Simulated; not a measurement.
# B₂H (quartet): one geometry, many settings at angle B2–B1–H3 = 69.0°

Aim: run B₂H (quartet) at one geometry under a spread of methods and options, and see what each costs and gives.

Program: an electronic-structure code, Gaussian basis. Level of theory: the settings change from run to run. These are calculated values, not measurements.

9 further runs of the same task are left out: 1 for a mislabelled method, 6 that didn't finish, 2 set aside as unsound or not needed.

## 1. The system

The geometry derives from a PBE0/def2-TZVP stationary point (not a proven minimum). One angle is set to the value named; bond lengths are kept.

3 atoms, charge 0, spin multiplicity 4.

Atoms are counted from 1 here; the program's logs count them from 0.

Bond lengths: B1–B2 1.520 Å, B1–H3 1.178 Å. Angles: B2–B1–H3 69.0°.

## 2. NEVPT2(7,8)/6-31G

File in.yaml:

```yaml
crystal:
  periodic: [false, false, false]
  atoms:
    - {symbol: B, position_ang: [-0.641856, 0.000000, 0.381687]}
    - {symbol: B, position_ang: [0.611167, 0.000000, -0.479493]}
    - {symbol: H, position_ang: [0.329168, 0.000000, 1.049053]}
basis:
  gaussian: {orbitals: 6-31G}
magnetization: {spin_polarized: false, initial_magnetization: 3}
correlation: {method: sc_nevpt2, electrons: outside_noble_gas, active_space: {window: {electrons: 7, orbitals: 8}}}
output: {forces: true}
```

Command:

```bash
$ dft run in.yaml --threads 1 --pin off --events-out ev --progress --plain --max-ram 2393MiB
```

The log of the run:

```text
Functional definition: HF
  name "HF"
  cite "Fock, Z. Phys. 61, 126 (1930) doi:10.1007/BF01340294"
  parent pbe
  exchange = exact_x
  correlation = 0
284 factors; integrals over basis functions are off by at most 2.6e-4 eV
mean field evaluation 1: about -1350.6124 eV, gradient 9.7e0 eV
mean field evaluation 2: about -1350.6200 eV, gradient 9.7e0 eV
mean field evaluation 4: about -1352.2370 eV, gradient 1.8e0 eV
mean field evaluation 8: about -1352.3998 eV, gradient 1.6e-1 eV
mean field evaluation 16: about -1352.4007 eV, gradient 1.9e-6 eV
mean field -1352.40073088 eV, -49.6998101695 hartree, gradient 1.9e-6 eV, S^2 3.750000; 0 other end points of the search recorded, 0 dependent functions left out
reference -1352.40073088 eV, -49.6998101695 hartree; 7, 4 occupied and 13, 16 virtual orbitals, 284 factors
state -1353.82569195 eV, -49.7521765232 hartree
state -1353.82569195 eV, -49.7521765232 hartree; corrected -1354.71186912 eV, -49.7847429333 hartree
the calculation of the forces begins
Total energy: -1354.71186912 eV, -49.7847429333 hartree
Atom 0 at    -0.641856     0.000000     0.381687 Å, force    -1.895694     0.000000    -0.814978 eV/Å
Atom 1 at     0.611167     0.000000    -0.479493 Å, force     0.539426    -0.000000    -1.243899 eV/Å
Atom 2 at     0.329168     0.000000     1.049053 Å, force     1.356268    -0.000000     2.058877 eV/Å
Dipole moment:     0.138336    -0.000000     0.077293 e Å
```

Run time: 3.5 s. Hardware: 1 thread of Arm Neoverse V1, shared host.

From the report: 792 determinants; active occupations 1.98, 1.94, 1.00, 1.00, 0.98, 0.05, 0.03, 0.02.

## 3. MRCISD+Q(3,9)/6-31G

Changes to in.yaml since step 2:

```diff
@@ -9,3 +9,2 @@
 magnetization: {spin_polarized: false, initial_magnetization: 3}
-correlation: {method: sc_nevpt2, electrons: outside_noble_gas, active_space: {window: {electrons: 7, orbitals: 8}}}
-output: {forces: true}
+correlation: {method: fic_mrcisd_q, electrons: outside_noble_gas, active_space: {window: {electrons: 3, orbitals: 9}, states: [{multiplicity: 4, weights: [1, 0.5]}]}}
```

Same command.

The log of the run (excerpt; [...] marks lines left out):

```text
Functional definition: HF
  name "HF"
  cite "Fock, Z. Phys. 61, 126 (1930) doi:10.1007/BF01340294"
  parent pbe
[...]
457 factors; integrals over basis functions are off by at most 1.7e-7 eV
[...]
mean field -1352.40080391 eV, -49.6998128536 hartree, gradient 1.9e-6 eV, S^2 3.750000; 0 other end points of the search recorded, 0 dependent functions left out
reference -1352.40080391 eV, -49.6998128536 hartree; 7, 4 occupied and 13, 16 virtual orbitals, 457 factors
state -1352.56530542 eV, -49.7058581726 hartree
state -1348.50283788 eV, -49.5565652442 hartree
contracted CI cycle   1: correlation 0.00000000 eV, 0.0000000000 hartree, residual 9.84e0 eV
contracted CI cycle   2: correlation -2.08974106 eV, -0.0767965676 hartree, residual 2.19e0 eV
contracted CI cycle   3: correlation -2.22665179 eV, -0.0818279440 hartree, residual 7.22e-1 eV
[...]
contracted CI cycle  15: correlation -1.92716689 eV, -0.0708220768 hartree, residual 7.67e-4 eV
contracted CI cycle  16: correlation -1.92716691 eV, -0.0708220776 hartree, residual 3.33e-4 eV
contracted CI cycle  17: correlation -1.92716691 eV, -0.0708220777 hartree, residual 1.73e-4 eV
contracted CI cycle  18: correlation -1.92716691 eV, -0.0708220778 hartree, residual 1.94e-4 eV
contracted CI cycle  19: correlation -1.92716692 eV, -0.0708220780 hartree, residual 2.93e-4 eV
contracted CI cycle  20: correlation -1.92716693 eV, -0.0708220782 hartree, residual 2.61e-4 eV
contracted CI cycle  21: correlation -1.92716693 eV, -0.0708220784 hartree, residual 1.66e-4 eV
contracted CI cycle  22: correlation -1.92716693 eV, -0.0708220784 hartree, residual 7.58e-5 eV
contracted CI cycle  23: correlation -1.92716693 eV, -0.0708220784 hartree, residual 2.90e-5 eV
state -1348.50283788 eV, -49.5565652442 hartree; corrected -1350.61337606 eV, -49.6341260916 hartree
Total energy: -1353.52935092 eV, -49.7412861913 hartree
```

It took 4.1 s on 1 thread of Arm Neoverse V1, shared host; peak memory 0.3 GiB.

From the report: 46 determinants; active occupations (of the averaged states) 1.00, 1.00, 0.66, 0.33, 0.00, 0.00, 0.00, 0.00, 0.00.

## 4. NEVPT2(5,7)/6-31G

File in.yaml:

```yaml
crystal:
  periodic: [false, false, false]
  atoms:
    - {symbol: B, position_ang: [-0.641856, 0.000000, 0.381687]}
    - {symbol: B, position_ang: [0.611167, 0.000000, -0.479493]}
    - {symbol: H, position_ang: [0.329168, 0.000000, 1.049053]}
basis:
  gaussian: {orbitals: 6-31G}
magnetization: {spin_polarized: false, initial_magnetization: 3}
correlation: {method: sc_nevpt2, electrons: all, active_space: {window: {electrons: 5, orbitals: 7}, states: [{multiplicity: 4, weights: [0.5, 1]}], root: 0}}
scf: {lower_state_search: off}
```

The command is unchanged.

The log of the run (excerpt; [...] marks lines left out):

```text
Functional definition: HF
  name "HF"
  cite "Fock, Z. Phys. 61, 126 (1930) doi:10.1007/BF01340294"
  parent pbe
[...]
457 factors; integrals over basis functions are off by at most 1.7e-7 eV
[...]
mean field -1352.40080391 eV, -49.6998128536 hartree, gradient 1.9e-6 eV, S^2 3.750000; 0 other end points of the search recorded, 0 dependent functions left out
reference -1352.40080391 eV, -49.6998128536 hartree; 7, 4 occupied and 13, 16 virtual orbitals, 457 factors
state -1353.28918437 eV, -49.7324602332 hartree
state -1350.52589950 eV, -49.6309113874 hartree
state -1353.28918437 eV, -49.7324602332 hartree; corrected -1354.67022733 eV, -49.7832126259 hartree
state -1350.52589950 eV, -49.6309113874 hartree; corrected -1351.86784919 eV, -49.6802271288 hartree
Total energy: -1354.67022733 eV, -49.7832126259 hartree
Checks for a lower state left out: stability, starts, cluster_reference, orbital_swaps, neighbouring_geometries, increment
```

Run time: 0.45 s. Hardware: 1 thread of Arm Neoverse V1, shared host.

From the report: 130 determinants; active occupations (of the averaged states) 1.54, 1.33, 1.00, 0.96, 0.08, 0.07, 0.01.

## 5. NEVPT2(5,8)/6-31G

File in.yaml:

```yaml
crystal:
  periodic: [false, false, false]
  atoms:
    - {symbol: B, position_ang: [-0.641856, 0.000000, 0.381687]}
    - {symbol: B, position_ang: [0.611167, 0.000000, -0.479493]}
    - {symbol: H, position_ang: [0.329168, 0.000000, 1.049053]}
basis:
  gaussian: {orbitals: 6-31G}
magnetization: {spin_polarized: false, initial_magnetization: 3}
correlation: {method: sc_nevpt2, electrons: outside_noble_gas, active_space: {window: {electrons: 5, orbitals: 8}}}
accuracy: high
output: {forces: true}
```

Same command.

The log of the run (excerpt; [...] marks lines left out):

```text
Functional definition: HF
  name "HF"
  cite "Fock, Z. Phys. 61, 126 (1930) doi:10.1007/BF01340294"
  parent pbe
[...]
473 factors; integrals over basis functions are off by at most 2.7e-9 eV
[...]
mean field -1352.40080392 eV, -49.6998128539 hartree, gradient 6.9e-8 eV, S^2 3.750000; 0 other end points of the search recorded, 0 dependent functions left out
reference -1352.40080392 eV, -49.6998128539 hartree; 7, 4 occupied and 13, 16 virtual orbitals, 473 factors
state -1353.53372980 eV, -49.7414471120 hartree
state -1353.53372980 eV, -49.7414471120 hartree; corrected -1354.65036547 eV, -49.7824827159 hartree
[...]
Total energy: -1354.65036547 eV, -49.7824827159 hartree
Atom 0 at    -0.641856     0.000000     0.381687 Å, force    -2.196715    -0.000000    -0.953903 eV/Å
Atom 1 at     0.611167     0.000000    -0.479493 Å, force     0.492989     0.000000    -0.758183 eV/Å
Atom 2 at     0.329168     0.000000     1.049053 Å, force     1.703726    -0.000000     1.712086 eV/Å
Dipole moment:     0.111475    -0.000000     0.042139 e Å
```

Run time: 2 s. Hardware: 1 thread of Arm Neoverse V1, shared host.

From the report: 300 determinants; active occupations 1.94, 1.00, 0.99, 0.98, 0.04, 0.03, 0.01, 0.00.

## 6. CCSDT(Q)/B/6-31G

File in.yaml:

```yaml
crystal:
  periodic: [false, false, false]
  atoms:
    - {symbol: B, position_ang: [-0.641856, 0.000000, 0.381687]}
    - {symbol: B, position_ang: [0.611167, 0.000000, -0.479493]}
    - {symbol: H, position_ang: [0.329168, 0.000000, 1.049053]}
basis:
  gaussian: {orbitals: 6-31G}
magnetization: {spin_polarized: true, initial_magnetization: 3}
hamiltonian: {xc: {name: B3LYP}, pseudopotentials: {relativity: scalar}}
correlation: {method: ccsdt_q_b, electrons: valence}
output: {forces: true}
```

Same command.

The log of the run (excerpt; [...] marks lines left out):

```text
Functional definition: B3LYP
  name "B3LYP"
  cite "Stephens, Devlin, Chabalowski & Frisch, J. Phys. Chem. 98, 11623 (1994) doi:10.1021/j100096a001"
  cite "Becke, Phys. Rev. A 38, 3098 (1988) doi:10.1103/PhysRevA.38.3098"
  cite "Lee, Yang & Parr, Phys. Rev. B 37, 785 (1988) doi:10.1103/PhysRevB.37.785"
  cite "Vosko, Wilk & Nusair, Can. J. Phys. 58, 1200 (1980) doi:10.1139/p80-159"
[...]
457 factors; integrals over basis functions are off by at most 1.7e-7 eV
[...]
mean field -1361.37047591 eV, -50.0294422198 hartree, gradient 2.7e-6 eV, S^2 3.754865; 0 other end points of the search recorded, 0 dependent functions left out
2 core orbitals not correlated: weight in the atoms' cores, before any rotation towards them, 1.000 or more for the frozen orbitals, at most 0.000 for the correlated occupied ones
reference -1352.63053101 eV, -49.7082551689 hartree; 5, 2 occupied and 13, 16 virtual orbitals, 457 factors
second order -2.02435651 eV of doubles, -0.11228362 eV of singles
cycle   1  -2.42021697 eV  change   -2.9e-1 eV  update   5.9e-2
[...]
cycle  17  -2.70952505 eV  change   -1.2e-8 eV  update   7.3e-7
perturbative correction -0.00473973 eV, -0.0001741819 hartree
[...]
Total energy: -1355.34479579 eV, -49.8080025597 hartree
Relativity: scalar
Atom 0 at    -0.641856     0.000000     0.381687 Å, force    -2.004190    -0.000000    -0.715427 eV/Å
Atom 1 at     0.611167     0.000000    -0.479493 Å, force     0.665303     0.000000    -1.326657 eV/Å
Atom 2 at     0.329168     0.000000     1.049053 Å, force     1.338887     0.000000     2.042084 eV/Å
Dipole moment:     0.138078     0.000000     0.073486 e Å
```

Run time: 8.5 s. Hardware: 1 thread of Arm Neoverse V1, shared host.

From the report: ⟨S²⟩ of the determinant 3.755 (pure quartet: 3.75); correlation -2.7143 eV; T1 0.016; largest double amplitude 0.06. The orbitals are Kohn-Sham ones, so correlation energy and T1 don't compare with those on Hartree-Fock orbitals.

## 7. The runs in one table

Where basis and cores are those of an earlier FCI/6-31G run (-1355.0250 eV), and the state is the same kind, the miss against it is given.

```tsv
level	correlated	functions	energy (eV)	from FCI (meV)	time
NEVPT2(7,8)/6-31G	outside noble gas	20	-1354.7119	313.1	3.5 s
MRCISD+Q(3,9)/6-31G (mean of several states)	outside noble gas	20	-1353.5294		4.1 s
NEVPT2(5,7)/6-31G (lowest root of an average)	all	20	-1354.6702		0.45 s
NEVPT2(5,8)/6-31G	outside noble gas	20	-1354.6504	374.6	2 s
CCSDT(Q)/B/6-31G (on B3LYP orbitals, relativity set)	valence	20	-1355.3448		8.5 s
```

## 8. Outcome

| quantity | value |
| --- | --- |
| runs | 5 |
| quickest | NEVPT2(5,7)/6-31G (lowest root of an average), 0.45 s |
| slowest | CCSDT(Q)/B/6-31G (on B3LYP orbitals, relativity set), 8.5 s |

**Reading.** Total energies in different bases, with other cores or another treatment of relativity can't be set against each other. CCSDT(Q)/B/6-31G (on B3LYP orbitals, relativity set) took 19 times as long as NEVPT2(5,7)/6-31G (lowest root of an average); the jobs differ in more than the method. Among the correlated runs with a miss given, it spans +313 to +375 meV.
